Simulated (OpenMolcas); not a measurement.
# BH (SMILES [BH]): PBE50/cc-pVDZ

Wanted: a geometry optimisation of BH. 

Program for the calculation: OpenMolcas 26.06.

**The experiment to reproduce.**

From Huber and Herzberg, Constants of Diatomic Molecules, for the gas: bond length 1.2324 Å.

How close the calculation comes is told below.

### Step 1. The system as given

The species is BH (2 atoms), meant as a singlet with charge 0. As SMILES, `[BH]`. Geometry: the measured bond length. The run starts from this shape.

Bond lengths: B1–H2 1.232 Å.

### Step 2. A geometry optimisation at PBE50/cc-pVDZ

Contents of job.input:

```
&GATEWAY
 BasLib
 $CurrDir
 Coord
 2
 bohr
 B      0.00000000     0.00000000     0.00000000
 H      0.00000000     0.00000000     2.32889848
 Basis
 cc-pVDZ
 Group
 NoSym
>>> EXPORT MOLCAS_MAXITER=40
>>> Do While

&SEWARD

&SCF
 KSDFT
 HYB_GGA_XC_PBE50
 PrOrbitals
 0

&SLAPAF
>>> EndDo
```

The basis set cc-pVDZ is read from a file made from the Basis Set Exchange's data (not shown).

Run with:

```
$ export MOLCAS_MEM=1860
$ pymolcas job.input > job.log
```

What it wrote:

```text
--- Start Module: gateway ---
[...]
--- Stop Module: gateway /rc=_RC_ALL_IS_WELL_ ---
[...]
      Basis functions           19
[...]
       Convergence after   7 Iterations
[...]
::    Total KS-DFT energy                             -25.2522076954
[...]
 *              Molecular gradients               *
 **************************************************
  Irreducible representation: a
 ------------------------------------------------------------------------------------------
                              X                       Y                       Z
 ------------------------------------------------------------------------------------------
  B1                2.60588359182871E-16    1.91999164951549E-16    5.84322584586028E-03
  H2               -2.60588359182871E-16   -1.95455059376346E-16   -5.84322584586072E-03
 ------------------------------------------------------------------------------------------
[...]
--- Start Module: slapaf ---
[...]
 Geometry is converged in   3 iterations to a Minimum Structure
*****************************************************************************************************************
*****************************************************************************************************************
++ Geometry section
********************************************************************************
  Geometrical information of the final structure
********************************************************************************
  NOTE: on convergence the final predicted structure will be printed here.
  This is not identical to the structure printed in the head of the output.
 *********************************************************
[...]
--- Stop Module: slapaf /rc=_RC_INVOKED_OTHER_MODULE_ ---
--- Start Module: last_energy ---
[...]
       Convergence after   2 Iterations
[...]
::    Total KS-DFT energy                             -25.2522879051
[...]
      Total spin, S                                     0.0000000000
[...]
      Total electronic charge=    6.000000
      Total            charge=   -0.000000
[...]
      Dipole Moment (debye):
      Origin of the operator (angstrom)=    0.0000    0.0000    0.0972
                   X=  4.7572E-16               Y=  1.7275E-17               Z=  1.5439E+00           Total=  1.5439E+00
      Quadrupole Moment (debye*angstrom):
[...]
--- Stop Module: last_energy /rc=_RC_ALL_IS_WELL_ ---
[...]
```

It took 7.2 s on 1 thread of Arm Neoverse V1, shared host; peak memory 0.37 GiB.

Step by step:

```
step  energy from the first frame kept (eV)  largest force (eV/Å)
   0                                 0.0000                0.3005
   1                                -0.0020                0.0888
   2                                -0.0022                0.0001
```

After the run. Bond lengths: B1–H2 1.247 Å.

### Step 3. What came out

Level: PBE50/cc-pVDZ.

| quantity | value |
| --- | --- |
| total energy at the end | -25.25229 Eh |
| dipole moment | 1.54 D |
| HOMO energy | -7.77 eV |
| LUMO energy | -1.13 eV |
| HOMO–LUMO gap | 6.64 eV |
| bond length | 1.247 Å |

**Reading.** At the final geometry: Bond lengths: B1–H2 1.247 Å. The optimisation took 2 steps and changed the energy by -0.002 eV. Experiment gives 1.232 Å for the bond length (Huber and Herzberg, Constants of Diatomic Molecules), so the computed value is 0.015 Å (1.2 %) too high.
